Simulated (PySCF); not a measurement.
PySCF input (M06-L/def2-TZVPD):

```python
from pyscf import gto, scf, dft

mol = gto.M(
    atom='''
    C    -0.00304735    0.42791482   -0.00613070
    C     1.20001360   -0.09023937    0.00044276
    F    -1.17652991   -0.15679382    0.00308106
    H     1.34031919   -1.16762619    0.01578439
    H     2.06665249    0.55271791   -0.00938634
    ''',
    basis='def2-tzvpd',
    charge=0,
    spin=1,
    verbose=4,
)

mf = dft.UKS(mol, xc='m06l').density_fit(auxbasis='def2-universal-jkfit')
mf.grids.level = 4
mf.conv_tol = 1e-9
mf.max_cycle = 100
mf.max_memory = 1500
mf.kernel()
if not mf.converged:
    mf = mf.newton()
    mf.kernel(mf.make_rdm1())
for _ in range(2):
    mo, _, stable, _ = mf.stability(return_status=True)
    if stable:
        break
    mf.kernel(mf.make_rdm1(mo, mf.mo_occ))
mf.analyze()
```

Output:

```
PySCF version 2.14.0

[INPUT] verbose = 4
[INPUT] num. atoms = 5
[INPUT] num. electrons = 23
[INPUT] charge = 0
[INPUT] spin (= nelec alpha-beta = 2S) = 1
[INPUT] symmetry False subgroup None
[INPUT] Mole.unit = angstrom
[INPUT] Symbol           X                Y                Z      unit          X                Y                Z       unit  Magmom
[INPUT]  1 C     -0.003047350000   0.427914820000  -0.006130700000 AA   -0.005758656906   0.808641814443  -0.011585343952 Bohr   0.0
[INPUT]  2 C      1.200013600000  -0.090239370000   0.000442760000 AA    2.267697049753  -0.170527694953   0.000836695139 Bohr   0.0
[INPUT]  3 F     -1.176529910000  -0.156793820000   0.003081060000 AA   -2.223319307259  -0.296297377824   0.005822359573 Bohr   0.0
[INPUT]  4 H      1.340319190000  -1.167626190000   0.015784390000 AA    2.532836188599  -2.206493714969   0.029828174143 Bohr   0.0
[INPUT]  5 H      2.066652490000   0.552717910000  -0.009386340000 AA    3.905407200750   1.044485474042  -0.017737611912 Bohr   0.0

nuclear repulsion = 60.748837388925
number of shells = 50
number of NR pGTOs = 181
number of NR cGTOs = 132
basis = def2-tzvpd
ecp = {}

******** <class 'pyscf.df.df_jk.DFUKS'> ********
method = DFUKS
initial guess = minao
damping factor = 0
level_shift factor = 0
DIIS = <class 'pyscf.scf.diis.CDIIS'>
diis_start_cycle = 1
diis_space = 8
diis_damp = 0
SCF conv_tol = 1e-09
SCF conv_tol_grad = None
SCF max_cycles = 100
direct_scf = False
number electrons alpha = 12  beta = 11
XC library pyscf.dft.libxc version 7.1.2
    S. Lehtola, C. Steigemann, M. J. T. Oliveira, and M. A. L. Marques,  SoftwareX 7, 1–5 (2018)
XC functionals = m06l
    Y. Zhao and D. G. Truhlar,  J. Chem. Phys. 125, 194101 (2006)
    Y. Zhao and D. G. Truhlar,  J. Chem. Phys. 125, 194101 (2006)
    Y. Zhao and D. G. Truhlar,  Theor. Chem. Acc. 120, 215 (2008)
radial grids:
    Treutler-Ahlrichs [JCP 102, 346 (1995); DOI:10.1063/1.469408] (M4) radial grids

becke partition: Becke, JCP 88, 2547 (1988); DOI:10.1063/1.454033
pruning grids: <function nwchem_prune>
grids dens level: 4
symmetrized grids: False
atomic radii adjust function: <function treutler_atomic_radii_adjust>
small_rho_cutoff = 0
Set gradient conv threshold to 3.16228e-05
tot grids = 117472
init E= -177.445991169654
  alpha nocc = 12  HOMO = -0.214009443928518  LUMO = -0.0454958487809733
  beta  nocc = 11  HOMO = -0.30900969204539  LUMO = -0.214009443928518

WARN: HOMO -0.214009443928518 >= LUMO -0.214009443928518

[...]
  beta  nocc = 11  HOMO = -0.247047446751022  LUMO = -0.109089656882173
  HOMO = -0.231382137402  LUMO = -0.109089656882  gap/eV = 3.32775
Extra cycle  E= -177.186126069984  delta_E= 6.66e-11  |g|= 1.55e-05  |ddm|= 9.44e-05
converged SCF energy = -177.186126069984  <S^2> = 0.7653712  2S+1 = 2.0153126
uhf_internal: lowest eigs of H = [0.26106756 0.50054969 0.52371532]
<class 'pyscf.df.df_jk.DFUKS'> wavefunction is stable in the internal stability analysis
**** SCF Summaries ****
Total Energy =                        -177.186126069983914
Nuclear Repulsion Energy =              60.748837388924969
One-electron Energy =                 -362.729197081782445
Two-electron Energy =                  124.794233622873534
Two-electron Coulomb Energy =          146.787176297984303
DFT Exchange-Correlation Energy =      -21.992942675110765
HOMO-LUMO gap [eV] =                     3.327747894775084
**** MO energy ****
                             alpha | beta                alpha | beta
MO #1   energy= -24.5505212810955  | -24.5456944499689  occ= 1 | 1
MO #2   energy= -10.1563776886153  | -10.1403542031189  occ= 1 | 1
MO #3   energy= -10.0575738607428  | -10.0573571457477  occ= 1 | 1
MO #4   energy= -1.24761736572716  | -1.23653901008311  occ= 1 | 1
MO #5   energy= -0.74606132958392  | -0.730393540229837 occ= 1 | 1
MO #6   energy= -0.585191089469031 | -0.570870595472396 occ= 1 | 1
MO #7   energy= -0.470565686112306 | -0.457199030834557 occ= 1 | 1
MO #8   energy= -0.469243620174885 | -0.443239880201736 occ= 1 | 1
MO #9   energy= -0.453248172873818 | -0.439676184789833 occ= 1 | 1
MO #10  energy= -0.393378143236809 | -0.38742667513948  occ= 1 | 1
MO #11  energy= -0.255320116430764 | -0.247047446751022 occ= 1 | 1
MO #12  energy= -0.231382137402247 | -0.109089656882173 occ= 1 | 0
MO #13  energy= -0.0203296548361607 | 0.00178458352553188 occ= 0 | 0
MO #14  energy= 0.0131473141238841 | 0.0257237605343054 occ= 0 | 0
MO #15  energy= 0.0340452258270517 | 0.0469848777035075 occ= 0 | 0
MO #16  energy= 0.055836557610057  | 0.0714997348621007 occ= 0 | 0
MO #17  energy= 0.0778567625115814 | 0.0918006563334536 occ= 0 | 0
MO #18  energy= 0.0813425015746527 | 0.102056330357057  occ= 0 | 0
MO #19  energy= 0.101442351464249  | 0.115569492923165  occ= 0 | 0
MO #20  energy= 0.112971632460582  | 0.117327464550977  occ= 0 | 0
MO #21  energy= 0.136657787919985  | 0.151364138243798  occ= 0 | 0
MO #22  energy= 0.176644778584922  | 0.17520908215338   occ= 0 | 0
MO #23  energy= 0.185273328105222  | 0.189984411326887  occ= 0 | 0
MO #24  energy= 0.185625676721856  | 0.202605165110126  occ= 0 | 0
MO #25  energy= 0.213522978186622  | 0.220707538212015  occ= 0 | 0
MO #26  energy= 0.222899453059554  | 0.22606104341247   occ= 0 | 0
MO #27  energy= 0.237116969038898  | 0.2493899172978    occ= 0 | 0
MO #28  energy= 0.262257145175394  | 0.261051730455071  occ= 0 | 0
MO #29  energy= 0.286076288105381  | 0.294470379288662  occ= 0 | 0
MO #30  energy= 0.298445334643288  | 0.302765010733603  occ= 0 | 0
MO #31  energy= 0.306084016435683  | 0.307114235844859  occ= 0 | 0
MO #32  energy= 0.311034017587475  | 0.320902476537047  occ= 0 | 0
MO #33  energy= 0.319501936311234  | 0.333823332033763  occ= 0 | 0
MO #34  energy= 0.355898406435768  | 0.356242149448753  occ= 0 | 0
MO #35  energy= 0.362093426576951  | 0.371058829374592  occ= 0 | 0
MO #36  energy= 0.368190712368407  | 0.371744352985834  occ= 0 | 0
MO #37  energy= 0.395144599505255  | 0.408560681800852  occ= 0 | 0
MO #38  energy= 0.414395798488913  | 0.421059703349244  occ= 0 | 0
MO #39  energy= 0.418215999951821  | 0.429602554156378  occ= 0 | 0
MO #40  energy= 0.434966412734364  | 0.44148791708812   occ= 0 | 0
MO #41  energy= 0.44163130717041   | 0.459063276613878  occ= 0 | 0
MO #42  energy= 0.482287864859146  | 0.48620296461807   occ= 0 | 0
MO #43  energy= 0.489020657578074  | 0.49739826932796   occ= 0 | 0
MO #44  energy= 0.51278853471965   | 0.512413871860579  occ= 0 | 0
MO #45  energy= 0.552460715884927  | 0.562391458156228  occ= 0 | 0
MO #46  energy= 0.577312527253161  | 0.581099682877257  occ= 0 | 0
MO #47  energy= 0.61645703575084   | 0.619371894090868  occ= 0 | 0
MO #48  energy= 0.637255790993766  | 0.637590653105828  occ= 0 | 0
MO #49  energy= 0.648193608204312  | 0.651956792595955  occ= 0 | 0
MO #50  energy= 0.688575790655968  | 0.694183146018217  occ= 0 | 0
MO #51  energy= 0.690693227408329  | 0.704090464164096  occ= 0 | 0
MO #52  energy= 0.699513119525237  | 0.71487000521501   occ= 0 | 0
MO #53  energy= 0.756689455031119  | 0.769010335791406  occ= 0 | 0
MO #54  energy= 0.764977211165841  | 0.77591764158968   occ= 0 | 0
MO #55  energy= 0.795763757051553  | 0.800512354235728  occ= 0 | 0
MO #56  energy= 0.835538987293298  | 0.848532151184911  occ= 0 | 0
MO #57  energy= 0.852274622989065  | 0.861891913896938  occ= 0 | 0
MO #58  energy= 0.945640044516814  | 0.954166391899171  occ= 0 | 0
MO #59  energy= 0.970787318954078  | 0.978088329861513  occ= 0 | 0
MO #60  energy= 1.00609285981193   | 1.01608825491548   occ= 0 | 0
MO #61  energy= 1.06843858914146   | 1.08578605012062   occ= 0 | 0
MO #62  energy= 1.07614383823701   | 1.0878169033938    occ= 0 | 0
MO #63  energy= 1.12805106434915   | 1.13899928194769   occ= 0 | 0
MO #64  energy= 1.21947003726779   | 1.22793161972091   occ= 0 | 0
MO #65  energy= 1.22891415457791   | 1.23845601567938   occ= 0 | 0
MO #66  energy= 1.2371182612327    | 1.25360171240337   occ= 0 | 0
MO #67  energy= 1.37080443285982   | 1.38480821924264   occ= 0 | 0
MO #68  energy= 1.46397677375452   | 1.47899361359626   occ= 0 | 0
MO #69  energy= 1.52871530597618   | 1.53926278388211   occ= 0 | 0
MO #70  energy= 1.66755290554051   | 1.73094720634456   occ= 0 | 0
MO #71  energy= 1.76266710913553   | 1.77847793153501   occ= 0 | 0
MO #72  energy= 1.77781357795633   | 1.78584673428714   occ= 0 | 0
MO #73  energy= 1.79495415209651   | 1.80270451978273   occ= 0 | 0
MO #74  energy= 1.90445789115788   | 1.91278055433514   occ= 0 | 0
MO #75  energy= 1.93820726763445   | 1.95111318157153   occ= 0 | 0
MO #76  energy= 1.94844212721179   | 1.96139800376888   occ= 0 | 0
MO #77  energy= 1.97017623335361   | 1.98028566138069   occ= 0 | 0
MO #78  energy= 2.08601093377393   | 2.1056533656758    occ= 0 | 0
MO #79  energy= 2.24520198955768   | 2.25375213935481   occ= 0 | 0
MO #80  energy= 2.24822189648285   | 2.26072078645432   occ= 0 | 0
MO #81  energy= 2.26083664248783   | 2.27526596411006   occ= 0 | 0
MO #82  energy= 2.31695114297481   | 2.33118235085259   occ= 0 | 0
MO #83  energy= 2.43018585272669   | 2.44615448305647   occ= 0 | 0
MO #84  energy= 2.4769079451334    | 2.49281519431604   occ= 0 | 0
MO #85  energy= 2.51426712576557   | 2.53260254213545   occ= 0 | 0
MO #86  energy= 2.58662416046118   | 2.5975191413525    occ= 0 | 0
MO #87  energy= 2.64868888684167   | 2.67210383737037   occ= 0 | 0
MO #88  energy= 2.6650440157124    | 2.68503767776962   occ= 0 | 0
MO #89  energy= 2.73539523134307   | 2.75678146814912   occ= 0 | 0
MO #90  energy= 2.76056822265526   | 2.79789091293573   occ= 0 | 0
MO #91  energy= 2.86491747216818   | 2.87739137432524   occ= 0 | 0
MO #92  energy= 2.92609129723522   | 2.95879766830869   occ= 0 | 0
MO #93  energy= 2.98372947645152   | 3.01871117274198   occ= 0 | 0
MO #94  energy= 3.04080813749043   | 3.06209153832822   occ= 0 | 0
MO #95  energy= 3.12153520160527   | 3.15670587287201   occ= 0 | 0
MO #96  energy= 3.14846146035955   | 3.18079551588761   occ= 0 | 0
MO #97  energy= 3.17406147444726   | 3.20918862958904   occ= 0 | 0
MO #98  energy= 3.20751143984513   | 3.2407705605141    occ= 0 | 0
MO #99  energy= 3.2575087320597    | 3.30352924716492   occ= 0 | 0
MO #100 energy= 3.35202368620123   | 3.37981068832203   occ= 0 | 0
MO #101 energy= 3.35617065766867   | 3.38451670196947   occ= 0 | 0
MO #102 energy= 3.37953983141719   | 3.41945466079272   occ= 0 | 0
MO #103 energy= 3.50288350965108   | 3.52224637813357   occ= 0 | 0
MO #104 energy= 3.51361785655777   | 3.53821111264389   occ= 0 | 0
[...]
```
